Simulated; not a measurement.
**SiN2H+ (triplet): correlated methods under varied settings**

Aim: run SiN2H+ (triplet) at one geometry under a spread of methods and options, and see what each costs and gives.

Method: the settings change from run to run; program: unnamed code, Gaussian basis.

16 further runs of the same task are left out: 8 that didn't finish, 8 set aside as unsound or not needed. Runs told in other sessions of the task aren't counted.

## Step 1: The geometry

The geometry is a PBE0/def2-TZVP stationary point (not a proven minimum) of the parent state, kept for this charge and spin.

4 atoms, charge 1, spin multiplicity 3.

Atoms are counted from 1 here; the program's logs count them from 0.

Bond lengths: N1–N2 1.251 Å, N1–H4 1.031 Å, N2–Si3 1.603 Å. Angles: N2–N1–H4 109.6°, N1–N2–Si3 173.5°.

## Step 2: CCSDT(Q) on ROHF/STO-3G

File in.yaml:

```yaml
crystal:
  periodic: [false, false, false]
  atoms:
    - {symbol: N, position_ang: [0.000005, -0.302572, 0.908543]}
    - {symbol: N, position_ang: [-0.000014, -0.160541, -0.334175]}
    - {symbol: Si, position_ang: [0.000002, -0.160128, -1.936811]}
    - {symbol: H, position_ang: [0.000007, 0.623240, 1.362442]}
basis:
  gaussian: {orbitals: STO-3G}
total_charge: 1
magnetization: {spin_polarized: false, initial_magnetization: 2}
correlation: {method: ccsdt_q, electrons: all, diis_vectors: 4}
accuracy: high
```

On the command line:

```
dft run in.yaml --threads 1 --pin off --events-out ev --progress --plain --max-ram 2393MiB
```

The program printed:

```text
Functional definition: HF
  name "HF"
  cite "Fock, Z. Phys. 61, 126 (1930) doi:10.1007/BF01340294"
  parent pbe
  exchange = exact_x
  correlation = 0
348 factors; integrals over basis functions are off by at most 1.2e-8 eV
mean field evaluation 1: about -10702.1011 eV, gradient 1.9e1 eV
mean field evaluation 2: about -10702.2049 eV, gradient 1.9e1 eV
mean field evaluation 4: about -10704.1217 eV, gradient 3.3e0 eV
mean field evaluation 8: about -10704.3652 eV, gradient 2.1e-1 eV
mean field evaluation 16: about -10704.3654 eV, gradient 3.1e-6 eV
mean field evaluation 32: about -10704.3639 eV, gradient 2.6e-1 eV
mean field evaluation 64: about -10699.2971 eV, gradient 2.8e0 eV
mean field evaluation 96: about -10701.2309 eV, gradient 6.4e-2 eV
mean field evaluation 128: about -10699.8919 eV, gradient 6.6e0 eV
mean field evaluation 160: about -10701.0800 eV, gradient 1.9e0 eV
mean field -10704.36539779 eV, -393.3781726895 hartree, gradient 2.3e-8 eV, S^2 2.000000; 5 other end points of the search recorded, 0 dependent functions left out
mean field evaluation 192: about -10704.0487 eV, gradient 3.4e0 eV
determinant -10704.36539779 eV, -393.3781726895 hartree, with singles and doubles -10709.07881558 eV, -393.5513875981 hartree
determinant -10701.31187033 eV, -393.2659576249 hartree, with singles and doubles -10704.91845092 eV, -393.3984970168 hartree
determinant -10701.22924637 eV, -393.2629212504 hartree, with singles and doubles -10707.04512675 eV, -393.4766509123 hartree
determinant -10701.06310220 eV, -393.2568155649 hartree, with singles and doubles -10706.05013923 eV, -393.4400857951 hartree
reference -10704.36539779 eV, -393.3781726895 hartree; 15, 13 occupied and 5, 7 virtual orbitals, 348 factors
second order -3.71432166 eV of doubles, -0.04589777 eV of singles
cycle   1  -4.08367544 eV  change   -3.2e-1 eV  update   1.4e-1
cycle   2  -4.50840796 eV  change   -4.2e-1 eV  update   7.7e-2
cycle   3  -4.89034245 eV  change   -3.8e-1 eV  update   5.2e-2
cycle   4  -4.93304153 eV  change   -4.3e-2 eV  update   2.3e-2
cycle   5  -4.94123896 eV  change   -8.2e-3 eV  update   1.5e-2
cycle   6  -4.95070518 eV  change   -9.5e-3 eV  update   6.0e-3
cycle   7  -4.95193158 eV  change   -1.2e-3 eV  update   3.6e-3
cycle   8  -4.95248329 eV  change   -5.5e-4 eV  update   2.2e-3
cycle   9  -4.95392561 eV  change   -1.4e-3 eV  update   1.4e-3
cycle  10  -4.95412705 eV  change   -2.0e-4 eV  update   8.7e-4
cycle  11  -4.95525713 eV  change   -1.1e-3 eV  update   6.4e-4
cycle  12  -4.95596622 eV  change   -7.1e-4 eV  update   4.2e-4
cycle  13  -4.95619236 eV  change   -2.3e-4 eV  update   3.1e-4
cycle  14  -4.95638722 eV  change   -1.9e-4 eV  update   2.3e-4
cycle  15  -4.95640535 eV  change   -1.8e-5 eV  update   1.7e-4
cycle  16  -4.95633535 eV  change    7.0e-5 eV  update   1.1e-4
cycle  17  -4.95630739 eV  change    2.8e-5 eV  update   6.1e-5
cycle  18  -4.95628412 eV  change    2.3e-5 eV  update   3.7e-5
cycle  19  -4.95630300 eV  change   -1.9e-5 eV  update   2.6e-5
cycle  20  -4.95629580 eV  change    7.2e-6 eV  update   1.2e-5
cycle  21  -4.95629584 eV  change   -4.5e-8 eV  update   7.0e-6
cycle  22  -4.95629599 eV  change   -1.4e-7 eV  update   5.0e-6
cycle  23  -4.95629352 eV  change    2.5e-6 eV  update   3.9e-6
cycle  24  -4.95629563 eV  change   -2.1e-6 eV  update   2.6e-6
cycle  25  -4.95629702 eV  change   -1.4e-6 eV  update   1.8e-6
cycle  26  -4.95629843 eV  change   -1.4e-6 eV  update   1.3e-6
cycle  27  -4.95629967 eV  change   -1.2e-6 eV  update   9.0e-7
cycle  28  -4.95629924 eV  change    4.3e-7 eV  update   4.8e-7
cycle  29  -4.95629916 eV  change    8.7e-8 eV  update   2.9e-7
cycle  30  -4.95629871 eV  change    4.4e-7 eV  update   2.0e-7
cycle  31  -4.95629853 eV  change    1.9e-7 eV  update   1.3e-7
cycle  32  -4.95629844 eV  change    8.3e-8 eV  update   9.0e-8
cycle  33  -4.95629846 eV  change   -1.5e-8 eV  update   6.6e-8
cycle  34  -4.95629830 eV  change    1.6e-7 eV  update   6.5e-8
cycle  35  -4.95629829 eV  change    1.4e-8 eV  update   4.3e-8
cycle  36  -4.95629827 eV  change    1.5e-8 eV  update   3.2e-8
cycle  37  -4.95629830 eV  change   -3.1e-8 eV  update   2.1e-8
cycle  38  -4.95629832 eV  change   -2.0e-8 eV  update   1.2e-8
cycle  39  -4.95629833 eV  change   -7.7e-9 eV  update   7.2e-9
cycle  40  -4.95629833 eV  change   -2.0e-9 eV  update   4.2e-9
cycle  41  -4.95629833 eV  change    1.0e-9 eV  update   2.3e-9
perturbative correction -0.01769692 eV, -0.0006503497 hartree
Total energy: -10709.33939305 eV, -393.5609636434 hartree
```

It took 11 s on 1 thread of Arm Neoverse V2, shared host; peak memory 0.45 GiB.

From the report: correlation -4.9740 eV; T1 0.038; largest double amplitude 0.11.

## Step 3: NEVPT4(SD)(2,6)/6-31G

in.yaml, as its differences from that of step 2:

```diff
@@ -8,6 +8,7 @@
 basis:
-  gaussian: {orbitals: STO-3G}
+  gaussian: {orbitals: 6-31G}
 total_charge: 1
 magnetization: {spin_polarized: false, initial_magnetization: 2}
-correlation: {method: ccsdt_q, electrons: all, diis_vectors: 4}
+hamiltonian: {pseudopotentials: {relativity: scalar}}
+correlation: {method: fic_nevpt4_sd, electrons: outside_noble_gas, active_space: {window: {electrons: 2, orbitals: 6}}}
 accuracy: high
```

Launched as before.

The program printed:

```text
Functional definition: HF
  name "HF"
  cite "Fock, Z. Phys. 61, 126 (1930) doi:10.1007/BF01340294"
  parent pbe
  exchange = exact_x
  correlation = 0
762 factors; integrals over basis functions are off by at most 3.8e-9 eV
mean field evaluation 1: about -10831.4003 eV, gradient 5.2e1 eV
mean field evaluation 2: about -10831.4125 eV, gradient 5.2e1 eV
mean field evaluation 4: about -10842.8490 eV, gradient 1.7e1 eV
mean field evaluation 8: about -10844.6817 eV, gradient 9.6e-1 eV
mean field evaluation 16: about -10844.6944 eV, gradient 1.7e-8 eV
mean field evaluation 32: about -10842.1013 eV, gradient 7.1e-4 eV
mean field evaluation 64: about -10834.4125 eV, gradient 7.8e0 eV
mean field -10844.69436169 eV, -398.5351669944 hartree, gradient 6.9e-8 eV, S^2 2.000000; 6 other end points of the search recorded, 0 dependent functions left out
reference -10844.69436169 eV, -398.5351669944 hartree; 15, 13 occupied and 18, 20 virtual orbitals, 762 factors
state -10844.79530884 eV, -398.5388767336 hartree
state -10844.79530884 eV, -398.5388767336 hartree; corrected -10851.63719432 eV, -398.7903113873 hartree
Total energy: -10851.63719432 eV, -398.7903113873 hartree
Relativity: scalar
```

Wall time 3.1 s (1 thread of Arm Neoverse V2, shared host).

From the report: 36 determinants; active occupations 1.00, 1.00, 0.00, 0.00, 0.00, 0.00.

## Step 4: CCSD(T) on UHF/6-31G

File in.yaml:

```yaml
crystal:
  periodic: [false, false, false]
  atoms:
    - {symbol: N, position_ang: [0.000005, -0.302572, 0.908543]}
    - {symbol: N, position_ang: [-0.000014, -0.160541, -0.334175]}
    - {symbol: Si, position_ang: [0.000002, -0.160128, -1.936811]}
    - {symbol: H, position_ang: [0.000007, 0.623240, 1.362442]}
basis:
  gaussian: {orbitals: 6-31G}
total_charge: 1
magnetization: {spin_polarized: true, initial_magnetization: 2}
hamiltonian: {pseudopotentials: {relativity: none}}
correlation: {method: ccsd_t, electrons: valence, diis_vectors: 1}
scf: {lower_state_search: full}
```

Same command.

The program printed:

```text
Functional definition: HF
  name "HF"
  cite "Fock, Z. Phys. 61, 126 (1930) doi:10.1007/BF01340294"
  parent pbe
  exchange = exact_x
  correlation = 0
441 factors; integrals over basis functions are off by at most 2.5e-4 eV
mean field evaluation 1: about -10823.2476 eV, gradient 2.9e1 eV
mean field evaluation 2: about -10823.2611 eV, gradient 2.9e1 eV
mean field evaluation 4: about -10828.3960 eV, gradient 3.0e0 eV
mean field evaluation 8: about -10828.6036 eV, gradient 1.9e-1 eV
mean field evaluation 16: about -10823.2032 eV, gradient 2.9e1 eV
mean field evaluation 32: about -10828.6056 eV, gradient 2.5e-3 eV
mean field evaluation 64: about -10828.2071 eV, gradient 3.3e0 eV
mean field evaluation 96: about -10806.3163 eV, gradient 5.3e1 eV
mean field evaluation 128: about -10733.3316 eV, gradient 1.2e2 eV
mean field evaluation 160: about -10825.3081 eV, gradient 2.7e-3 eV
mean field evaluation 192: about -10824.9324 eV, gradient 3.1e0 eV
mean field evaluation 224: about -10825.0672 eV, gradient 3.7e-1 eV
mean field -10828.60490414 eV, -397.9438903351 hartree, gradient 3.0e-6 eV, S^2 2.032318; 8 other end points of the search recorded, 0 dependent functions left out
determinant -10828.60490414 eV, -397.9438903351 hartree, with singles and doubles -10835.52803022 eV, -398.1983105260 hartree
determinant -10825.30805696 eV, -397.8227334360 hartree, with singles and doubles -10831.30046751 eV, -398.0429504620 hartree
7 core orbitals not correlated: weight in the atoms' cores, before any rotation towards them, 1.000 or more for the frozen orbitals, at most 0.000 for the correlated occupied ones
reference -10828.60490414 eV, -397.9438903351 hartree; 8, 6 occupied and 18, 20 virtual orbitals, 441 factors
second order -6.30205049 eV of doubles, -0.00000000 eV of singles
cycle   1  -6.92317816 eV  change   -5.2e-5 eV  update   2.7e-3
cycle   2  -6.92524518 eV  change   -2.1e-3 eV  update   1.9e-3
cycle   3  -6.92480709 eV  change    4.4e-4 eV  update   8.8e-4
cycle   4  -6.92592735 eV  change   -1.1e-3 eV  update   3.9e-4
cycle   5  -6.92634809 eV  change   -4.2e-4 eV  update   2.1e-4
cycle   6  -6.92669536 eV  change   -3.5e-4 eV  update   8.7e-5
cycle   7  -6.92675441 eV  change   -5.9e-5 eV  update   4.7e-5
cycle   8  -6.92680211 eV  change   -4.8e-5 eV  update   2.7e-5
cycle   9  -6.92683123 eV  change   -2.9e-5 eV  update   1.8e-5
cycle  10  -6.92684534 eV  change   -1.4e-5 eV  update   1.2e-5
cycle  11  -6.92685676 eV  change   -1.1e-5 eV  update   7.6e-6
cycle  12  -6.92685800 eV  change   -1.2e-6 eV  update   4.8e-6
perturbative correction -0.24804226 eV, -0.0091153851 hartree
Total energy: -10835.77980440 eV, -398.2075630563 hartree
```

It took 1.9 s on 1 thread of Arm Neoverse V2, shared host.

From the report: ⟨S²⟩ of the determinant 2.032 (pure triplet: 2.00); correlation -7.1749 eV; T1 0.036; largest double amplitude 0.07.

## Step 5: HF (UHF)/cc-pVDZ

File in.yaml:

```yaml
crystal:
  periodic: [false, false, false]
  atoms:
    - {symbol: N, position_ang: [0.000005, -0.302572, 0.908543]}
    - {symbol: N, position_ang: [-0.000014, -0.160541, -0.334175]}
    - {symbol: Si, position_ang: [0.000002, -0.160128, -1.936811]}
    - {symbol: H, position_ang: [0.000007, 0.623240, 1.362442]}
basis:
  gaussian: {orbitals: cc-pVDZ, point_charges: [{charge: 1.00, position_ang: [3.687, -0.233, 0.334]}]}
total_charge: 1
magnetization: {spin_polarized: true, initial_magnetization: 2}
hamiltonian: {xc: hf}
output: {orbitals: {seedname: orbitals}}
```

Launched as before.

The program printed:

```text
Functional definition: HF
  name "HF"
  cite "Fock, Z. Phys. 61, 126 (1930) doi:10.1007/BF01340294"
  parent pbe
  exchange = exact_x
  correlation = 0
501 factors; integrals over basis functions are off by at most 1.5e-3 eV
mean field evaluation 1: about -10812.8909 eV, gradient 4.4e1 eV
mean field evaluation 2: about -10813.0474 eV, gradient 4.4e1 eV
mean field evaluation 4: about -10824.9896 eV, gradient 8.2e0 eV
mean field evaluation 8: about -10827.9409 eV, gradient 2.3e0 eV
mean field evaluation 16: about -10828.1895 eV, gradient 6.8e-2 eV
mean field evaluation 32: about -10827.2082 eV, gradient 4.3e0 eV
mean field evaluation 64: about -10819.1865 eV, gradient 1.6e1 eV
mean field evaluation 96: about -10823.8555 eV, gradient 1.5e1 eV
mean field evaluation 128: about -10825.6504 eV, gradient 1.6e0 eV
mean field evaluation 160: about -10823.0016 eV, gradient 1.3e1 eV
mean field evaluation 192: about -10824.2909 eV, gradient 5.9e0 eV
mean field -10828.18966080 eV, -397.9286304239 hartree, gradient 3.7e-5 eV, S^2 2.039181; 1 other end points of the search recorded, 0 dependent functions left out
reference -10828.18966080 eV, -397.9286304239 hartree; 15, 13 occupied and 36, 38 virtual orbitals, 501 factors
Total energy: -10828.18966080 eV, -397.9286304239 hartree
```

Wall time 1.4 s (1 thread of Arm Neoverse V2, shared host).

From the report: ⟨S²⟩ of the determinant 2.039 (pure triplet: 2.00).

## Step 6: CCSD on ROHF/cc-pVDZ

File in.yaml:

```yaml
crystal:
  periodic: [false, false, false]
  atoms:
    - {symbol: N, position_ang: [0.000005, -0.302572, 0.908543]}
    - {symbol: N, position_ang: [-0.000014, -0.160541, -0.334175]}
    - {symbol: Si, position_ang: [0.000002, -0.160128, -1.936811]}
    - {symbol: H, position_ang: [0.000007, 0.623240, 1.362442]}
basis:
  gaussian: {orbitals: cc-pVDZ}
total_charge: 1
magnetization: {spin_polarized: false, initial_magnetization: 2}
hamiltonian: {pseudopotentials: {relativity: scalar}}
correlation: {method: ccsd, electrons: valence}
output: {forces: true}
```

Same command.

The program printed:

```text
Functional definition: HF
  name "HF"
  cite "Fock, Z. Phys. 61, 126 (1930) doi:10.1007/BF01340294"
  parent pbe
  exchange = exact_x
  correlation = 0
501 factors; integrals over basis functions are off by at most 1.5e-3 eV
mean field evaluation 1: about -10833.2778 eV, gradient 5.5e1 eV
mean field evaluation 2: about -10833.4266 eV, gradient 5.5e1 eV
mean field evaluation 4: about -10845.6574 eV, gradient 1.8e1 eV
mean field evaluation 8: about -10847.3898 eV, gradient 8.3e-1 eV
mean field evaluation 16: about -10847.4243 eV, gradient 9.7e-5 eV
mean field evaluation 32: about -10847.3634 eV, gradient 1.1e0 eV
mean field evaluation 64: about -10838.1738 eV, gradient 3.8e1 eV
mean field evaluation 96: about -10838.9999 eV, gradient 7.9e0 eV
mean field evaluation 128: about -10844.3240 eV, gradient 1.8e0 eV
mean field evaluation 160: about -10844.5458 eV, gradient 8.1e-4 eV
mean field evaluation 192: about -10837.1638 eV, gradient 2.5e1 eV
mean field evaluation 224: about -10843.0640 eV, gradient 2.0e1 eV
mean field evaluation 256: about -10844.5496 eV, gradient 4.2e-1 eV
mean field evaluation 288: about -10842.0104 eV, gradient 1.0e-2 eV
mean field evaluation 320: about -10841.3018 eV, gradient 6.1e-3 eV
mean field evaluation 352: about -10839.8785 eV, gradient 1.3e-1 eV
mean field evaluation 384: about -10844.9508 eV, gradient 1.4e-2 eV
mean field evaluation 416: about -10842.7752 eV, gradient 1.1e-2 eV
mean field evaluation 448: about -10837.4991 eV, gradient 3.3e-2 eV
mean field evaluation 480: about -10839.1754 eV, gradient 2.9e-3 eV
mean field evaluation 512: about -10836.8263 eV, gradient 5.4e-1 eV
mean field evaluation 544: about -10836.2366 eV, gradient 4.2e-3 eV
mean field evaluation 576: about -10835.8906 eV, gradient 4.4e-1 eV
mean field evaluation 608: about -10838.3150 eV, gradient 1.9e0 eV
mean field evaluation 640: about -10839.1068 eV, gradient 1.7e0 eV
mean field -10847.42430719 eV, -398.6354906410 hartree, gradient 2.2e-6 eV, S^2 2.000000; 10 other end points of the search recorded, 0 dependent functions left out
mean field evaluation 672: about -10847.7449 eV, gradient 2.9e-1 eV
determinant -10847.42430719 eV, -398.6354906410 hartree, with singles and doubles -10858.19500941 eV, -399.0313066470 hartree
determinant -10844.95078110 eV, -398.5445902338 hartree, with singles and doubles -10855.86444598 eV, -398.9456600207 hartree
determinant -10844.81003099 eV, -398.5394177625 hartree, with singles and doubles -10856.11963955 eV, -398.9550382113 hartree
determinant -10844.54575536 eV, -398.5297058123 hartree, with singles and doubles -10854.30293199 eV, -398.8882754399 hartree
determinant -10844.14820811 eV, -398.5150962204 hartree, with singles and doubles -10854.96981950 eV, -398.9127831038 hartree
7 core orbitals not correlated: weight in the atoms' cores, before any rotation towards them, 1.000 or more for the frozen orbitals, at most 0.000 for the correlated occupied ones
reference -10847.42430719 eV, -398.6354906410 hartree; 8, 6 occupied and 36, 38 virtual orbitals, 501 factors
second order -9.86478902 eV of doubles, -0.19581331 eV of singles
cycle   1  -10.77183767 eV  change   -1.1e-3 eV  update   2.7e-3
cycle   2  -10.77405241 eV  change   -2.2e-3 eV  update   1.8e-3
cycle   3  -10.77405439 eV  change   -2.0e-6 eV  update   1.1e-3
cycle   4  -10.77474104 eV  change   -6.9e-4 eV  update   5.0e-4
cycle   5  -10.77572412 eV  change   -9.8e-4 eV  update   1.8e-4
cycle   6  -10.77603991 eV  change   -3.2e-4 eV  update   9.2e-5
cycle   7  -10.77600401 eV  change    3.6e-5 eV  update   5.1e-5
cycle   8  -10.77595615 eV  change    4.8e-5 eV  update   3.0e-5
cycle   9  -10.77594042 eV  change    1.6e-5 eV  update   1.6e-5
cycle  10  -10.77594367 eV  change   -3.3e-6 eV  update   5.8e-6
cycle  11  -10.77594616 eV  change   -2.5e-6 eV  update   2.7e-6
cycle  12  -10.77594448 eV  change    1.7e-6 eV  update   1.4e-6
cycle  13  -10.77594434 eV  change    1.4e-7 eV  update   5.6e-7
the calculation of the forces begins
Total energy: -10858.20025153 eV, -399.0314992913 hartree
Relativity: scalar
Atom 0 at     0.000005    -0.302572     0.908543 Å, force    -0.000062     1.013909    -2.269885 eV/Å
Atom 1 at    -0.000014    -0.160541    -0.334175 Å, force     0.000042    -0.932625     4.427082 eV/Å
Atom 2 at     0.000002    -0.160128    -1.936811 Å, force     0.000009    -0.064009    -3.448764 eV/Å
Atom 3 at     0.000007     0.623240     1.362442 Å, force     0.000012    -0.017275     1.291568 eV/Å
Dipole moment:     0.000007     0.257123    -0.077688 e Å
```

Wall time 10 s (1 thread of Arm Neoverse V2, shared host).

From the report: correlation -10.7759 eV; T1 0.045; largest double amplitude 0.08.

## Step 7: MP2 on UHF/6-31G*

File in.yaml:

```yaml
crystal:
  periodic: [false, false, false]
  atoms:
    - {symbol: N, position_ang: [0.000005, -0.302572, 0.908543]}
    - {symbol: N, position_ang: [-0.000014, -0.160541, -0.334175]}
    - {symbol: Si, position_ang: [0.000002, -0.160128, -1.936811]}
    - {symbol: H, position_ang: [0.000007, 0.623240, 1.362442]}
basis:
  gaussian: {orbitals: "6-31G*"}
total_charge: 1
magnetization: {spin_polarized: true, initial_magnetization: 2}
correlation: {method: mp2, electrons: all}
```

Same command.

The program printed:

```text
Functional definition: HF
  name "HF"
  cite "Fock, Z. Phys. 61, 126 (1930) doi:10.1007/BF01340294"
  parent pbe
  exchange = exact_x
  correlation = 0
473 factors; integrals over basis functions are off by at most 9.4e-4 eV
mean field evaluation 1: about -10821.6938 eV, gradient 3.7e1 eV
mean field evaluation 2: about -10821.7547 eV, gradient 3.7e1 eV
mean field evaluation 4: about -10830.1960 eV, gradient 4.5e0 eV
mean field evaluation 8: about -10830.7799 eV, gradient 3.6e-1 eV
mean field evaluation 16: about -10830.8032 eV, gradient 2.8e-5 eV
mean field evaluation 32: about -10822.8425 eV, gradient 2.5e1 eV
mean field evaluation 64: about -10823.2487 eV, gradient 3.7e1 eV
mean field -10830.80315940 eV, -398.0246747259 hartree, gradient 2.5e-6 eV, S^2 2.041323; 3 other end points of the search recorded, 0 dependent functions left out
reference -10830.80315940 eV, -398.0246747259 hartree; 15, 13 occupied and 36, 38 virtual orbitals, 473 factors
second order -10.06058224 eV of doubles, -0.00000000 eV of singles
Total energy: -10840.86374164 eV, -398.3943943040 hartree
```

Wall time 0.78 s (1 thread of Arm Neoverse V2, shared host).

From the report: ⟨S²⟩ of the determinant 2.041 (pure triplet: 2.00).

(Part 1 of 2 ends here.)
